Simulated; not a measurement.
HfN (rock salt, Fm-3m), LDA in a plane-wave PAW code, all energies at zero smearing, with the estimated change up to a 700 eV cutoff added, with one set of potentials and settings (totals compare only within such a set). Cell of 2 atoms (1 Hf, 1 N): -15855.283 eV.

```
element                reference phase  E (eV/atom)
-------  -----------------------------  -----------
Hf       P6_3/mmc, 2 atoms in the cell  -15477.4942
N        P4_2/mnm, 4 atoms in the cell    -373.6525
```

Formation energy per atom, worked out: (-15855.283 − 1×(-15477.4942) − 1×(-373.6525))/2 = -2.068 eV/atom (-200 kJ per mol of atoms), at 0 K, without zero-point energy or fitted corrections.

Measured, for comparison: ΔH_f (eV/atom) -1.94 [room temperature; 298 K; as given in Rico Friedrich, Stefano Curtarolo, The Journal of Chemical Physics (2024), arXiv:2310.18187] against -2.07. The calculation is for a static lattice.

The LDA relaxation kept the symmetry of its start; of distortions, only those at the zone centre were tested. No spin polarisation was allowed. The references are the lowest solids computed at this level, not always the standard phases (solids in place of the gases). Scalar-relativistic: spin–orbit coupling is off unless named, which matters more the heavier the elements.

Potentials: the earlier of the program's two PAW sets. The files were generated under PBE; for other functionals the program regenerates the frozen cores, and for LDA and PBEsol the local potential too.
